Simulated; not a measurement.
# The boron atom (doublet): density functionals in 6-31++G**

Aim: run the boron atom (doublet) with a set of functionals in one basis and compare levels, spin and time.

Method: 6-31++G**, all electrons in the functionals, frozen cores in the correlation of double hybrids and RPA; program: unnamed code, Gaussian basis.

To be run: SPW92, PBE, BLYP, revPBE, r2SCAN, B97M-V, PBE0, B3LYP, r2SCANh, r2SCAN0, BHLYP, CAM-B3LYP, wB97X-V, wB97M-V, HSE06, B2PLYP, PBE-QIDH, RPA-PBE.

**1. The atom**

A free atom, in its lowest state of this spin that the program finds.

1 atom, charge 0, spin multiplicity 2.

No dispersion term is added; B97M-V, wB97X-V, wB97M-V hold VV10 nonlocal correlation. B3LYP takes the VWN-RPA correlation. HSE06 is the plane-wave form.

**2. SPW92 (unrestricted)**

in.yaml

```yaml
crystal:
  periodic: [false, false, false]
  atoms:
    - {symbol: B, position_ang: [0.000000, 0.000000, 0.000000]}
basis:
  gaussian: {orbitals: "6-31++G**"}
magnetization: {spin_polarized: true, initial_magnetization: 1}
hamiltonian: {xc: {name: SPW92}}
```

Run with:

```bash
> dft run in.yaml --threads 1 --pin off --events-out ev --progress --plain --max-ram 2393MiB
```

The log of the run:

```text
Functional definition: SPW92
  name "SPW92"
  cite "Dirac, Proc. Camb. Phil. Soc. 26, 376 (1930) doi:10.1017/S0305004100016108"
  cite "Slater, Phys. Rev. 81, 385 (1951) doi:10.1103/PhysRev.81.385"
  cite "Perdew & Wang, Phys. Rev. B 45, 13244 (1992) doi:10.1103/PhysRevB.45.13244"
  exchange = slater_x
  correlation = pw_c
155 factors; their error is unknown
mean field evaluation 1: about -662.4613 eV, gradient 3.4e0 eV
mean field evaluation 2: about -662.5410 eV, gradient 1.9e0 eV
mean field evaluation 4: about -662.5739 eV, gradient 7.6e-3 eV
mean field evaluation 8: about -662.5607 eV, gradient 4.8e-4 eV
mean field evaluation 16: about -662.5607 eV, gradient 1.7e-4 eV
mean field evaluation 32: about -662.5607 eV, gradient 1.9e-6 eV
mean field -662.56070228 eV, -24.3486567090 hartree, gradient 1.9e-6 eV, S^2 0.751065; 2 other end points of the search recorded, 0 dependent functions left out
reference -662.56073629 eV, -24.3486579588 hartree; 3, 2 occupied and 16, 17 virtual orbitals, 155 factors
Total energy: -662.56073629 eV, -24.3486579588 hartree
```

Wall time 0.21 s (1 thread of Intel Xeon Platinum 8259CL at 2.50GHz, shared host).

From the report: ⟨S²⟩ of the determinant 0.751 (pure doublet: 0.75).

**3. PBE (unrestricted)**

Edit in.yaml of step 2 so:

```diff
@@ -7,2 +7,3 @@
 magnetization: {spin_polarized: true, initial_magnetization: 1}
-hamiltonian: {xc: {name: SPW92}}
+hamiltonian: {xc: {name: PBE}}
+output: {orbitals: {seedname: orbitals}}
```

Same command.

The log of the run:

```text
Functional definition: PBE
  name "PBE"
  cite "Perdew, Burke & Ernzerhof, Phys. Rev. Lett. 77, 3865 (1996) doi:10.1103/PhysRevLett.77.3865"
  parent pbe
  parameter kappa = 0.804
  parameter beta = 0.06672455060314922
  exchange = pbe_x(kappa = kappa, mu = beta*pi^2/3)
  correlation = pbe_c(beta = beta)
155 factors; their error is unknown
mean field evaluation 1: about -669.4524 eV, gradient 3.8e0 eV
mean field evaluation 2: about -669.5537 eV, gradient 1.8e0 eV
mean field evaluation 4: about -669.5876 eV, gradient 1.1e-2 eV
mean field evaluation 8: about -669.5739 eV, gradient 5.0e-4 eV
mean field evaluation 16: about -669.5739 eV, gradient 1.2e-4 eV
mean field -669.57393929 eV, -24.6063884154 hartree, gradient 1.2e-5 eV, S^2 0.751507; 2 other end points of the search recorded, 0 dependent functions left out
reference -669.57398018 eV, -24.6063899182 hartree; 3, 2 occupied and 16, 17 virtual orbitals, 155 factors
Total energy: -669.57398018 eV, -24.6063899182 hartree
```

It took 0.45 s on 1 thread of Intel Xeon Platinum 8259CL at 2.50GHz, shared host.

From the report: ⟨S²⟩ of the determinant 0.752 (pure doublet: 0.75).

**4. BLYP (unrestricted)**

Edit in.yaml of step 3 so:

```diff
@@ -7,3 +7,2 @@
 magnetization: {spin_polarized: true, initial_magnetization: 1}
-hamiltonian: {xc: {name: PBE}}
-output: {orbitals: {seedname: orbitals}}
+hamiltonian: {xc: {name: BLYP}}
```

Launched as before.

The log of the run:

```text
Functional definition: BLYP
  name "BLYP"
  cite "Becke, Phys. Rev. A 38, 3098 (1988) doi:10.1103/PhysRevA.38.3098"
  cite "Lee, Yang & Parr, Phys. Rev. B 37, 785 (1988) doi:10.1103/PhysRevB.37.785"
  parameter beta = 0.0042
  parameter a = 0.04918
  parameter b = 0.132
  parameter c = 0.2533
  parameter d = 0.349
  exchange = b88_x(beta = beta)
  correlation = lyp_c(a = a, b = b, c = c, d = d)
155 factors; their error is unknown
mean field evaluation 1: about -670.5560 eV, gradient 4.0e0 eV
mean field evaluation 2: about -670.6541 eV, gradient 2.1e0 eV
mean field evaluation 4: about -670.7003 eV, gradient 9.7e-3 eV
mean field evaluation 8: about -670.6872 eV, gradient 4.5e-4 eV
mean field evaluation 16: about -670.6872 eV, gradient 1.3e-4 eV
mean field evaluation 32: about -670.6078 eV, gradient 3.3e0 eV
mean field -670.68715543 eV, -24.6472983538 hartree, gradient 6.6e-6 eV, S^2 0.751726; 6 other end points of the search recorded, 0 dependent functions left out
reference -670.68737642 eV, -24.6473064754 hartree; 3, 2 occupied and 16, 17 virtual orbitals, 155 factors
Total energy: -670.68737642 eV, -24.6473064754 hartree
```

Run time: 0.54 s. Hardware: 1 thread of Intel Xeon Platinum 8259CL at 2.50GHz, shared host.

From the report: ⟨S²⟩ of the determinant 0.752 (pure doublet: 0.75).

**5. revPBE (unrestricted)**

Edit in.yaml of step 4 so:

```diff
@@ -7,2 +7,2 @@
 magnetization: {spin_polarized: true, initial_magnetization: 1}
-hamiltonian: {xc: {name: BLYP}}
+hamiltonian: {xc: {name: revPBE}}
```

The command is unchanged.

The log of the run:

```text
Functional definition: revPBE
  name "revPBE"
  cite "Zhang & Yang, Phys. Rev. Lett. 80, 890 (1998) doi:10.1103/PhysRevLett.80.890"
  cite "Perdew, Burke & Ernzerhof, Phys. Rev. Lett. 77, 3865 (1996) doi:10.1103/PhysRevLett.77.3865"
  parameter kappa = 1.245
  parameter beta = 0.06672455060314922
  exchange = pbe_x(kappa = kappa, mu = beta*pi^2/3)
  correlation = pbe_c(beta = beta)
155 factors; their error is unknown
mean field evaluation 1: about -670.6203 eV, gradient 3.8e0 eV
mean field evaluation 2: about -670.7205 eV, gradient 1.7e0 eV
mean field evaluation 4: about -670.7525 eV, gradient 1.1e-2 eV
mean field evaluation 8: about -670.7384 eV, gradient 5.5e-4 eV
mean field evaluation 16: about -670.7384 eV, gradient 1.2e-4 eV
mean field evaluation 32: about -670.6479 eV, gradient 3.6e0 eV
mean field -670.73839940 eV, -24.6491815352 hartree, gradient 1.2e-5 eV, S^2 0.751639; 6 other end points of the search recorded, 0 dependent functions left out
reference -670.73844986 eV, -24.6491833895 hartree; 3, 2 occupied and 16, 17 virtual orbitals, 155 factors
Total energy: -670.73844986 eV, -24.6491833895 hartree
```

Run time: 0.6 s. Hardware: 1 thread of Intel Xeon Platinum 8259CL at 2.50GHz, shared host.

From the report: ⟨S²⟩ of the determinant 0.752 (pure doublet: 0.75).

**6. r2SCAN (unrestricted)**

Edit in.yaml of step 5 so:

```diff
@@ -7,2 +7,2 @@
 magnetization: {spin_polarized: true, initial_magnetization: 1}
-hamiltonian: {xc: {name: revPBE}}
+hamiltonian: {xc: {name: r2SCAN}}
```

Same command.

The log of the run:

```text
Functional definition: r2SCAN
  name "r2SCAN"
  cite "Furness, Kaplan, Ning, Perdew & Sun, J. Phys. Chem. Lett. 11, 8208 (2020) doi:10.1021/acs.jpclett.0c02405"
  cite "Furness, Kaplan, Ning, Perdew & Sun, J. Phys. Chem. Lett. 11, 9248 (2020) doi:10.1021/acs.jpclett.0c03077"
  parent r2scan
  parameter k0 = 0.174
  parameter k1 = 0.065
  parameter a1 = 4.9479
  exchange = r2scan_x(k0 = k0, k1 = k1, a1 = a1)
  correlation = r2scan_c
155 factors; their error is unknown
mean field evaluation 1: about -670.1635 eV, gradient 3.9e0 eV
mean field evaluation 2: about -670.2577 eV, gradient 9.9e-1 eV
mean field evaluation 4: about -670.2662 eV, gradient 9.8e-3 eV
mean field evaluation 8: about -670.2517 eV, gradient 1.5e-3 eV
mean field evaluation 16: about -670.2517 eV, gradient 5.8e-2 eV
mean field evaluation 32: about -670.2517 eV, gradient 1.5e-5 eV
mean field -670.25170214 eV, -24.6312957406 hartree, gradient 1.5e-5 eV, S^2 0.753238; 8 other end points of the search recorded, 0 dependent functions left out
reference -670.25173499 eV, -24.6312969480 hartree; 3, 2 occupied and 16, 17 virtual orbitals, 155 factors
Total energy: -670.25173499 eV, -24.6312969480 hartree
```

Wall time 1.4 s (1 thread of Intel Xeon Platinum 8259CL at 2.50GHz, shared host).

From the report: ⟨S²⟩ of the determinant 0.753 (pure doublet: 0.75).

**7. B97M-V (unrestricted)**

Edit in.yaml of step 6 so:

```diff
@@ -7,2 +7,2 @@
 magnetization: {spin_polarized: true, initial_magnetization: 1}
-hamiltonian: {xc: {name: r2SCAN}}
+hamiltonian: {xc: {name: B97M-V}}
```

Same command.

The log of the run:

```text
Functional definition: B97M-V
  name "B97M-V"
  cite "Mardirossian & Head-Gordon, J. Chem. Phys. 142, 074111 (2015) doi:10.1063/1.4907719"
  cite "Becke, J. Chem. Phys. 107, 8554 (1997) doi:10.1063/1.475007"
  cite "Vydrov & Van Voorhis, J. Chem. Phys. 133, 244103 (2010) doi:10.1063/1.3521275"
  # Of w^i u^j: cxij and so on, Table III.
  parameter cx00 = 1.000
  parameter cx01 = 1.308
  parameter cx02 = 1.901
  parameter cx10 = 0.416
  parameter cx11 = 3.070
  parameter css00 = 1.000
  parameter css02 = -1.855
  parameter css10 = -5.668
  parameter css32 = -20.497
  parameter css42 = -20.364
  parameter cos00 = 1.000
  parameter cos01 = 1.573
  parameter cos03 = -6.298
  parameter cos10 = 2.535
  parameter cos32 = -6.427
  parameter b = 6.0
  parameter c = 0.01
  gx(w, u) = cx00 + cx01*u + cx02*u^2 + (cx10 + cx11*u)*w
  gss(w, u) = css00 + css02*u^2 + css10*w + (css32*w^3 + css42*w^4)*u^2
  gos(w, u) = cos00 + cos01*u + cos03*u^3 + cos10*w + cos32*w^3*u^2
  exchange = spin_sum(e_x_unif_s*gx(b97_w, b97_u_x))
  correlation = spin_sum(e_c_pw_mod_same_spin*gss(b97_w, b97_u_same))
      + integral(e_c_pw_mod_opposite_spin*gos(b97_w_opposite, b97_u_opposite)) + vv10(b, c)
155 factors; their error is unknown
mean field evaluation 1: about -671.0161 eV, gradient 3.5e0 eV
mean field evaluation 2: about -671.0864 eV, gradient 1.3e0 eV
mean field evaluation 4: about -671.1029 eV, gradient 1.2e-2 eV
mean field evaluation 8: about -671.0888 eV, gradient 1.0e-3 eV
mean field evaluation 16: about -671.0888 eV, gradient 2.1e-5 eV
mean field evaluation 32: about -671.0888 eV, gradient 8.7e-6 eV
mean field -671.08884477 eV, -24.6620601650 hartree, gradient 4.2e-5 eV, S^2 0.751337; 4 other end points of the search recorded, 0 dependent functions left out
reference -671.08890311 eV, -24.6620623088 hartree; 3, 2 occupied and 16, 17 virtual orbitals, 155 factors
Total energy: -671.08890311 eV, -24.6620623088 hartree
```

Run time: 1.5 s. Hardware: 1 thread of Intel Xeon Platinum 8259CL at 2.50GHz, shared host.

From the report: ⟨S²⟩ of the determinant 0.751 (pure doublet: 0.75).

**8. PBE0 (unrestricted)**

Edit in.yaml of step 7 so:

```diff
@@ -7,2 +7,3 @@
 magnetization: {spin_polarized: true, initial_magnetization: 1}
-hamiltonian: {xc: {name: B97M-V}}
+hamiltonian: {xc: {name: PBE0}}
+output: {orbitals: {seedname: orbitals}}
```

Same command.

The log of the run:

```text
Functional definition: PBE0
  name "PBE0"
  cite "Adamo & Barone, J. Chem. Phys. 110, 6158 (1999) doi:10.1063/1.478522"
  cite "Perdew, Burke & Ernzerhof, Phys. Rev. Lett. 77, 3865 (1996) doi:10.1103/PhysRevLett.77.3865"
  parent pbe
  parameter a = 0.25
  parameter kappa = 0.804
  parameter beta = 0.06672455060314922
  exchange = (1 - a)*pbe_x(kappa = kappa, mu = beta*pi^2/3) + a*exact_x
  correlation = pbe_c(beta = beta)
155 factors; their error is unknown
mean field evaluation 1: about -669.7207 eV, gradient 3.1e0 eV
mean field evaluation 2: about -669.7913 eV, gradient 6.4e-1 eV
mean field evaluation 4: about -669.7954 eV, gradient 8.7e-3 eV
mean field evaluation 8: about -669.7854 eV, gradient 6.4e-4 eV
mean field -669.78542020 eV, -24.6141601955 hartree, gradient 1.3e-5 eV, S^2 0.751797; 0 other end points of the search recorded, 0 dependent functions left out
reference -669.78545209 eV, -24.6141613673 hartree; 3, 2 occupied and 16, 17 virtual orbitals, 155 factors
Total energy: -669.78545209 eV, -24.6141613673 hartree
```

It took 0.21 s on 1 thread of Intel Xeon Platinum 8259CL at 2.50GHz, shared host.

From the report: ⟨S²⟩ of the determinant 0.752 (pure doublet: 0.75).

**9. B3LYP (unrestricted)**

Edit in.yaml of step 8 so:

```diff
@@ -7,3 +7,2 @@
 magnetization: {spin_polarized: true, initial_magnetization: 1}
-hamiltonian: {xc: {name: PBE0}}
-output: {orbitals: {seedname: orbitals}}
+hamiltonian: {xc: {name: B3LYP}}
```

The command is unchanged.

The log of the run:

```text
Functional definition: B3LYP
  name "B3LYP"
  cite "Stephens, Devlin, Chabalowski & Frisch, J. Phys. Chem. 98, 11623 (1994) doi:10.1021/j100096a001"
  cite "Becke, Phys. Rev. A 38, 3098 (1988) doi:10.1103/PhysRevA.38.3098"
  cite "Lee, Yang & Parr, Phys. Rev. B 37, 785 (1988) doi:10.1103/PhysRevB.37.785"
  cite "Vosko, Wilk & Nusair, Can. J. Phys. 58, 1200 (1980) doi:10.1139/p80-159"
  parameter a0 = 0.2
  parameter ax = 0.72
  parameter ac = 0.81
  exchange = (1 - a0 - ax)*slater_x + ax*b88_x + a0*exact_x
  correlation = (1 - ac)*vwn_rpa_c + ac*lyp_c
155 factors; their error is unknown
mean field evaluation 1: about -670.9472 eV, gradient 3.3e0 eV
mean field evaluation 2: about -671.0237 eV, gradient 8.8e-1 eV
mean field evaluation 4: about -671.0310 eV, gradient 8.9e-3 eV
mean field evaluation 8: about -671.0208 eV, gradient 3.8e-4 eV
mean field -671.02075022 eV, -24.6595577365 hartree, gradient 1.3e-5 eV, S^2 0.751880; 0 other end points of the search recorded, 0 dependent functions left out
reference -671.02092175 eV, -24.6595640399 hartree; 3, 2 occupied and 16, 17 virtual orbitals, 155 factors
Total energy: -671.02092175 eV, -24.6595640399 hartree
```

Run time: 0.24 s. Hardware: 1 thread of Intel Xeon Platinum 8259CL at 2.50GHz, shared host.

From the report: ⟨S²⟩ of the determinant 0.752 (pure doublet: 0.75).

**10. r2SCANh (unrestricted)**

Edit in.yaml of step 9 so:

```diff
@@ -7,2 +7,2 @@
 magnetization: {spin_polarized: true, initial_magnetization: 1}
-hamiltonian: {xc: {name: B3LYP}}
+hamiltonian: {xc: {name: r2SCANh}}
```

Same command.

The log of the run:

```text
Functional definition: r2SCANh
  name "r2SCANh"
  cite "Bursch, Neugebauer, Ehlert & Grimme, J. Chem. Phys. 156, 134105 (2022) doi:10.1063/5.0086040"
  cite "Furness, Kaplan, Ning, Perdew & Sun, J. Phys. Chem. Lett. 11, 8208 (2020) doi:10.1021/acs.jpclett.0c02405"
  cite "Furness, Kaplan, Ning, Perdew & Sun, J. Phys. Chem. Lett. 11, 9248 (2020) doi:10.1021/acs.jpclett.0c03077"
  parent r2scan
  parameter a = 0.1
  parameter k0 = 0.174
  parameter k1 = 0.065
  parameter a1 = 4.9479
  exchange = (1 - a)*r2scan_x(k0 = k0, k1 = k1, a1 = a1) + a*exact_x
  correlation = r2scan_c
155 factors; their error is unknown
mean field evaluation 1: about -670.1957 eV, gradient 3.7e0 eV
mean field evaluation 2: about -670.2822 eV, gradient 7.8e-1 eV
mean field evaluation 4: about -670.2878 eV, gradient 1.2e-2 eV
mean field evaluation 8: about -670.2750 eV, gradient 1.2e-3 eV
mean field evaluation 16: about -670.2750 eV, gradient 9.5e-6 eV
mean field -670.27499756 eV, -24.6321518318 hartree, gradient 1.0e-5 eV, S^2 0.753248; 1 other end points of the search recorded, 0 dependent functions left out
reference -670.27502744 eV, -24.6321529297 hartree; 3, 2 occupied and 16, 17 virtual orbitals, 155 factors
Total energy: -670.27502744 eV, -24.6321529297 hartree
```

It took 0.64 s on 1 thread of Intel Xeon Platinum 8259CL at 2.50GHz, shared host.

From the report: ⟨S²⟩ of the determinant 0.753 (pure doublet: 0.75).

**11. r2SCAN0 (unrestricted)**

Edit in.yaml of step 10 so:

```diff
@@ -7,2 +7,2 @@
 magnetization: {spin_polarized: true, initial_magnetization: 1}
-hamiltonian: {xc: {name: r2SCANh}}
+hamiltonian: {xc: {name: r2SCAN0}}
```

Same command.

The log of the run:

```text
Functional definition: r2SCAN0
  name "r2SCAN0"
  cite "Bursch, Neugebauer, Ehlert & Grimme, J. Chem. Phys. 156, 134105 (2022) doi:10.1063/5.0086040"
  cite "Furness, Kaplan, Ning, Perdew & Sun, J. Phys. Chem. Lett. 11, 8208 (2020) doi:10.1021/acs.jpclett.0c02405"
  cite "Furness, Kaplan, Ning, Perdew & Sun, J. Phys. Chem. Lett. 11, 9248 (2020) doi:10.1021/acs.jpclett.0c03077"
  parent r2scan
  parameter a = 0.25
  parameter k0 = 0.174
  parameter k1 = 0.065
  parameter a1 = 4.9479
  exchange = (1 - a)*r2scan_x(k0 = k0, k1 = k1, a1 = a1) + a*exact_x
  correlation = r2scan_c
155 factors; their error is unknown
mean field evaluation 1: about -670.2292 eV, gradient 3.5e0 eV
mean field evaluation 2: about -670.3154 eV, gradient 7.1e-1 eV
mean field evaluation 4: about -670.3211 eV, gradient 1.7e-2 eV
mean field evaluation 8: about -670.3107 eV, gradient 1.3e-3 eV
mean field evaluation 16: about -670.3107 eV, gradient 1.5e-5 eV
mean field -670.31073390 eV, -24.6334651180 hartree, gradient 1.5e-5 eV, S^2 0.753268; 1 other end points of the search recorded, 0 dependent functions left out
reference -670.31075933 eV, -24.6334660525 hartree; 3, 2 occupied and 16, 17 virtual orbitals, 155 factors
Total energy: -670.31075933 eV, -24.6334660525 hartree
```

It took 0.63 s on 1 thread of Intel Xeon Platinum 8259CL at 2.50GHz, shared host.

From the report: ⟨S²⟩ of the determinant 0.753 (pure doublet: 0.75).

**12. BHLYP (unrestricted)**

Edit in.yaml of step 11 so:

```diff
@@ -7,2 +7,2 @@
 magnetization: {spin_polarized: true, initial_magnetization: 1}
-hamiltonian: {xc: {name: r2SCAN0}}
+hamiltonian: {xc: {name: BHLYP}}
```

Launched as before.

The log of the run:

```text
Functional definition: BHLYP
  name "BHLYP"
  cite "Becke, J. Chem. Phys. 98, 1372 (1993) doi:10.1063/1.464304"
  cite "Becke, Phys. Rev. A 38, 3098 (1988) doi:10.1103/PhysRevA.38.3098"
  cite "Lee, Yang & Parr, Phys. Rev. B 37, 785 (1988) doi:10.1103/PhysRevB.37.785"
  parameter a = 0.5
  exchange = (1 - a)*b88_x + a*exact_x
  correlation = lyp_c
169 factors; their error is unknown
mean field evaluation 1: about -670.6248 eV, gradient 3.1e0 eV
mean field evaluation 2: about -670.7271 eV, gradient 7.8e-1 eV
mean field evaluation 4: about -670.7378 eV, gradient 2.5e-2 eV
mean field evaluation 8: about -670.7323 eV, gradient 7.9e-4 eV
mean field -670.73229128 eV, -24.6489570658 hartree, gradient 3.3e-5 eV, S^2 0.752400; 0 other end points of the search recorded, 0 dependent functions left out
reference -670.73240664 eV, -24.6489613053 hartree; 3, 2 occupied and 16, 17 virtual orbitals, 169 factors
Total energy: -670.73240664 eV, -24.6489613053 hartree
```

Run time: 0.3 s. Hardware: 1 thread of Intel Xeon Platinum 8259CL at 2.50GHz, shared host.

From the report: ⟨S²⟩ of the determinant 0.752 (pure doublet: 0.75).

**13. CAM-B3LYP (unrestricted)**

Edit in.yaml of step 12 so:

```diff
@@ -7,2 +7,2 @@
 magnetization: {spin_polarized: true, initial_magnetization: 1}
-hamiltonian: {xc: {name: BHLYP}}
+hamiltonian: {xc: {name: CAM-B3LYP}}
```

The command is unchanged.

The log of the run:

```text
Functional definition: CAM-B3LYP
  name "CAM-B3LYP"
  cite "Yanai, Tew & Handy, Chem. Phys. Lett. 393, 51 (2004) doi:10.1016/j.cplett.2004.06.011"
  cite "Iikura, Tsuneda, Yanai & Hirao, J. Chem. Phys. 115, 3540 (2001) doi:10.1063/1.1383587"
  cite "Becke, Phys. Rev. A 38, 3098 (1988) doi:10.1103/PhysRevA.38.3098"
  cite "Lee, Yang & Parr, Phys. Rev. B 37, 785 (1988) doi:10.1103/PhysRevB.37.785"
  cite "Vosko, Wilk & Nusair, Can. J. Phys. 58, 1200 (1980) doi:10.1139/p80-159"
  parameter alpha = 0.19
  parameter beta = 0.46
  parameter omega = 0.33/bohr
  parameter ac = 0.81
  # Exact exchange under (alpha + beta erf(omega r))/r, Becke's under what is left of 1/r.
  exchange = (1 - alpha - beta)*b88_x + beta*b88_x_sr(omega) + alpha*exact_x + beta*exact_x_lr(omega)
  correlation = (1 - ac)*vwn5_c + ac*lyp_c
155 factors; their error is unknown
39 factors; integrals over basis functions are off by at most 1.1e-4 eV
mean field evaluation 1: about -670.3039 eV, gradient 2.9e0 eV
mean field evaluation 2: about -670.3853 eV, gradient 6.7e-1 eV
mean field evaluation 4: about -670.3940 eV, gradient 1.6e-1 eV
mean field evaluation 8: about -670.3842 eV, gradient 9.6e-4 eV
mean field -670.38415824 eV, -24.6361634126 hartree, gradient 4.1e-5 eV, S^2 0.751829; 0 other end points of the search recorded, 0 dependent functions left out
reference -670.38424073 eV, -24.6361664439 hartree; 3, 2 occupied and 16, 17 virtual orbitals, 155 factors
Total energy: -670.38424073 eV, -24.6361664439 hartree
```

Wall time 0.33 s (1 thread of Intel Xeon Platinum 8259CL at 2.50GHz, shared host).

From the report: ⟨S²⟩ of the determinant 0.752 (pure doublet: 0.75).

**14. wB97X-V (unrestricted)**

Edit in.yaml of step 13 so:

```diff
@@ -7,2 +7,2 @@
 magnetization: {spin_polarized: true, initial_magnetization: 1}
-hamiltonian: {xc: {name: CAM-B3LYP}}
+hamiltonian: {xc: {name: wB97X-V}}
```

Launched as before.

The log of the run:

```text
Functional definition: wB97X-V
  name "wB97X-V"
  cite "Mardirossian & Head-Gordon, Phys. Chem. Chem. Phys. 16, 9904 (2014) doi:10.1039/C3CP54374A"
  cite "Becke, J. Chem. Phys. 107, 8554 (1997) doi:10.1063/1.475007"
  cite "Vydrov & Van Voorhis, J. Chem. Phys. 133, 244103 (2010) doi:10.1063/1.3521275"
  parameter omega = 0.3/bohr
  parameter cx = 0.167
  parameter cx1 = 0.603
  parameter cx2 = 1.194
  parameter css0 = 0.556
  parameter css1 = -0.257
  parameter cos0 = 1.219
  parameter cos1 = -1.850
  parameter b = 6.0
  parameter c = 0.01
  exchange = spin_sum(e_x_unif_sr(omega)*poly(b97_u_x, 1 - cx, cx1, cx2)) + cx*exact_x_sr(omega) + exact_x_lr(omega)
  correlation = spin_sum(e_c_pw_same_spin*poly(b97_u_same, css0, css1))
      + integral(e_c_pw_opposite_spin*poly(b97_u_opposite, cos0, cos1)) + vv10(b, c)
155 factors; their error is unknown
36 factors; integrals over basis functions are off by at most 1.6e-4 eV
mean field evaluation 1: about -670.6285 eV, gradient 2.7e0 eV
mean field evaluation 2: about -670.7326 eV, gradient 9.3e-1 eV
mean field evaluation 4: about -670.7534 eV, gradient 1.5e-1 eV
mean field evaluation 8: about -670.7428 eV, gradient 1.7e-3 eV
mean field -670.74279547 eV, -24.6493430879 hartree, gradient 1.5e-5 eV, S^2 0.751542; 0 other end points of the search recorded, 0 dependent functions left out
reference -670.74279600 eV, -24.6493431073 hartree; 3, 2 occupied and 16, 17 virtual orbitals, 155 factors
Total energy: -670.74279600 eV, -24.6493431073 hartree
```

Run time: 0.66 s. Hardware: 1 thread of Intel Xeon Platinum 8259CL at 2.50GHz, shared host.

From the report: ⟨S²⟩ of the determinant 0.752 (pure doublet: 0.75).

[end of part 1 of 2]
